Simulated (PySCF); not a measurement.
**UB3LYP/def2-SVP run of NH+ (SMILES [NH+])**

What is the vertical doublet–quartet gap of NH+ at UB3LYP/def2-SVP? The job is set up through a Python script.

The calculation is run with PySCF 2.14.0.

13 further runs of the same task are left out: 5 that didn't finish, 8 set aside as unsound or not needed.

## 1. Starting point

NH+: 2 atoms, total charge +1, spin state doublet. As SMILES, `[NH+]`. Geometry: relaxed at GFN2-xTB.

Bond lengths: N1–H2 1.093 Å.

## 2. A single-point energy at UB3LYP/def2-SVP

The input, input.py:

```python
from pyscf import gto, dft

mol = gto.Mole()
mol.atom = '''
N      0.000000     0.000000     0.000000
H      0.000000     0.000000     1.092650
'''
mol.spin = 1
mol.verbose = 4
mol.charge = 1
mol.max_memory = 1860
mol.basis = 'def2-svp'
mol.build()

myscf = dft.UKS(mol)
myscf.xc = 'b3lyp'
myscf.conv_tol = 1e-10
myscf.grids.level = 5
myscf.kernel()
if not myscf.converged:
    myscf = myscf.newton().run(myscf.mo_coeff, myscf.mo_occ)

energy = myscf.e_tot
print('Final energy', energy)
```

The run is started by

```
$ OMP_NUM_THREADS=1 python input.py
```

Log:

```text
PySCF version 2.14.0

[INPUT] num. atoms = 2
[INPUT] num. electrons = 7
[INPUT] charge = 1
[INPUT] spin (= nelec alpha-beta = 2S) = 1
[INPUT] symmetry False subgroup None
[INPUT] Mole.unit = angstrom
[INPUT] Symbol           X                Y                Z      unit          X                Y                Z       unit  Magmom
[INPUT]  1 N      0.000000000000   0.000000000000   0.000000000000 AA    0.000000000000   0.000000000000   0.000000000000 Bohr   0.0
[INPUT]  2 H      0.000000000000   0.000000000000   1.092650000000 AA    0.000000000000   0.000000000000   2.064809250006 Bohr   0.0

nuclear repulsion = 3.39014366580332
number of shells = 9
number of NR pGTOs = 31
number of NR cGTOs = 19
basis = def2-svp
ecp = {}

******** <class 'pyscf.dft.uks.UKS'> ********
method = UKS
initial guess = minao
damping factor = 0
level_shift factor = 0
DIIS = <class 'pyscf.scf.diis.CDIIS'>
diis_start_cycle = 1
diis_space = 8
diis_damp = 0
SCF conv_tol = 1e-10
SCF conv_tol_grad = None
SCF max_cycles = 50
direct_scf = True
direct_scf_tol = 1e-13
number electrons alpha = 4  beta = 3
XC library pyscf.dft.libxc version 7.0.0
    S. Lehtola, C. Steigemann, M. J.T. Oliveira, and M. A.L. Marques.,  SoftwareX 7, 1–5 (2018)
XC functionals = b3lyp
    P. J. Stephens, F. J. Devlin, C. F. Chabalowski, and M. J. Frisch.,  J. Phys. Chem. 98, 11623 (1994)
radial grids:
    Treutler-Ahlrichs [JCP 102, 346 (1995); DOI:10.1063/1.469408] (M4) radial grids

becke partition: Becke, JCP 88, 2547 (1988); DOI:10.1063/1.454033
pruning grids: <function nwchem_prune>
grids dens level: 5
symmetrized grids: False
atomic radii adjust function: <function treutler_atomic_radii_adjust>
small_rho_cutoff = 0
Set gradient conv threshold to 1e-05
tot grids = 65656
init E= -54.9663016362616

[... the frontier-level lines of each cycle are left out ...]


cycle= 1 E= -54.593587934307  delta_E= 0.373  |g|= 0.376  |ddm|= 0.953
cycle= 2 E= -54.6446289677594  delta_E= -0.051  |g|= 0.236  |ddm|= 0.645
cycle= 3 E= -54.6754289914122  delta_E= -0.0308  |g|= 0.0154  |ddm|= 0.267
cycle= 4 E= -54.6755707550416  delta_E= -0.000142  |g|= 0.00299  |ddm|= 0.02
cycle= 5 E= -54.675577586587  delta_E= -6.83e-06  |g|= 0.000607  |ddm|= 0.00401
cycle= 6 E= -54.6755781456848  delta_E= -5.59e-07  |g|= 0.000152  |ddm|= 0.00121
cycle= 7 E= -54.6755781891682  delta_E= -4.35e-08  |g|= 1.32e-05  |ddm|= 0.000416
cycle= 8 E= -54.6755781895478  delta_E= -3.8e-10  |g|= 3.45e-06  |ddm|= 4e-05
cycle= 9 E= -54.6755781896486  delta_E= -1.01e-10  |g|= 3.33e-06  |ddm|= 1.84e-05
cycle= 10 E= -54.675578189747  delta_E= -9.84e-11  |g|= 3.33e-06  |ddm|= 1.8e-05
Extra cycle  E= -54.6755781898399  delta_E= -9.29e-11  |g|= 3.33e-06  |ddm|= 1.7e-05
converged SCF energy = -54.6755781898399  <S^2> = 0.75213156  2S+1 = 2.0021304
Final energy -54.675578189839925
```

It took 1.9 s on 1 thread of Arm Neoverse V1, shared host; peak memory 0.17 GiB.

## 3. The quartet at the same level

The input, calc.py:

```python
from pyscf import gto, dft

mol = gto.M(
    atom='''
N      0.000000     0.000000     0.000000
H      0.000000     0.000000     2.064809
''',
    basis='def2-svp',
    unit='bohr',
    max_memory=1860,
    spin=3,
    verbose=3,
    charge=1,
)

ks = dft.UKS(mol)
ks.xc = 'b3lyp'
ks.conv_tol = 1e-10
ks.grids.level = 5
ks.kernel()
if not ks.converged:
    ks = ks.newton().run(ks.mo_coeff, ks.mo_occ)

e_final = ks.e_tot
print(f'total energy: {e_final:.8f} hartree')
```

The run is started by

```
$ OMP_NUM_THREADS=1 python calc.py
```

Log:

```text
WARN: HOMO -0.227183112344992 >= LUMO -0.361206168879686

converged SCF energy = -54.6725105353796  <S^2> = 3.7517203  2S+1 = 4.0008601
total energy: -54.67251054 hartree
```

It took 1.8 s on 1 thread of Arm Neoverse V1, shared host; peak memory 0.17 GiB.

## 4. What came out

At UB3LYP/def2-SVP:

| quantity | value |
| --- | --- |
| doublet: total energy | -54.67558 Eh |
| doublet: HOMO energy (highest over α and β) | -22.12 eV |
| doublet: LUMO energy (lowest over α and β) | -18.03 eV |
| doublet: ⟨S²⟩ | 0.752 |
| quartet: total energy | -54.67251 Eh |
| quartet: HOMO energy (highest over α and β) | -21.84 eV |
| quartet: LUMO energy (lowest over α and β) | -17.70 eV |
| quartet: ⟨S²⟩ | 3.752 |
| vertical energy of the quartet above the doublet | 0.083 eV |

At this shape the quartet lies 0.08 eV (8.1 kJ/mol) above the doublet.
